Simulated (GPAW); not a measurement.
# H2CO (SMILES C=O): RPBE/real-space grid (scalar-relativistic datasets)

Wanted: the atomisation energy of H2CO. Input form: an ASE script.

Program for the calculation: GPAW 26.7.0.

1 further run of the same task is left out (it didn't finish). Runs told in other sessions of the task aren't counted.

## (1) The system as given

The species is H2CO (4 atoms), meant as a singlet with charge 0. SMILES: `C=O`. Geometry: relaxed at PBE0-D4/def2-TZVP.

Bond lengths: C1–O2 1.195 Å, C1–H3 1.109 Å, C1–H4 1.109 Å. Angles: O2–C1–H3 122.0°, O2–C1–H4 122.0°, H3–C1–H4 116.0°.

## (2) The atomisation energy at RPBE/real-space grid (scalar-relativistic datasets)

Contents of run_atomise.py:

```python
from ase import Atoms
from ase.io.zmatrix import parse_zmatrix
from gpaw import GPAW

# Structure
zmat = """
C
O 1 r2
H 1 r3 2 a3
H 1 r4 3 a4 2 d4
"""
values = dict(r2=1.195366, r3=1.108684, a3=122.0273, r4=1.108774, a4=115.9503, d4=179.9965)
atoms = parse_zmatrix(zmat, defs=values)
atoms.center(vacuum=4.5)

# GPAW settings
dft = GPAW(mode="fd", h=0.18, xc="RPBE", maxiter=100, symmetry="off", txt="-")
atoms.calc = dft

xcs = ["GGA_X_N12+GGA_C_N12", "MGGA_X_MS2+GGA_C_REGTPSS", "PW91", "LDA_X+LDA_C_VWN"]
e = atoms.get_potential_energy()
e_mol = {"RPBE": e}
for xc in xcs:
    e_mol[xc] = e + dft.get_xc_difference(xc)

# Free atoms in the same box, Hund's rule
e_atom = {}
for symbol in sorted(set(atoms.symbols)):
    atom = Atoms(symbol, cell=atoms.cell, pbc=atoms.pbc)
    atom.center()
    atom.calc = GPAW(mode="fd",
                     h=0.18,
                     symmetry="off",
                     hund=True,
                     xc="RPBE",
                     maxiter=150,
                     txt=f'{symbol}_atom.txt')
    e = atom.get_potential_energy()
    e_atom[symbol] = {"RPBE": e}
    for xc in xcs:
        e_atom[symbol][xc] = e + atom.calc.get_xc_difference(xc)

atomisation = {xc: sum(e_atom[x][xc] for x in atoms.symbols) - e_mol[xc] for xc in e_mol}
for xc, de in atomisation.items():
    print(f'{xc:32} {de:9.3f} eV')
```

Run with:

```console
$ OMP_NUM_THREADS=1 python run_atomise.py
```

Q: Predict the results. Wanted: energy as printed; dipole moment; HOMO energy; LUMO energy; HOMO–LUMO gap; atomisation energy.

**Answer.** As computed:

Level: RPBE/real-space grid (scalar-relativistic datasets).

| quantity | value |
| --- | --- |
| energy as printed (from the program's reference atoms) | -21.9412 eV |
| dipole moment | 2.19 D |
| HOMO energy | -6.24 eV |
| LUMO energy | -2.53 eV |
| HOMO–LUMO gap | 3.71 eV |
| atomisation energy (program's own) | 16.12 eV |

In words: Experiment gives 2.33 D for the dipole moment (NIST CCCBDB), so the computed value is 0.14 D (6 %) too low.

**Sources of the measured values.**

From NIST CCCBDB, for the gas: dipole moment 2.33 D.

Time and hardware: the GPAW run behind this (4 atoms in its input) needed 71 s (wall time) on one thread of Arm Neoverse V2. The host was shared, so the time is rough.
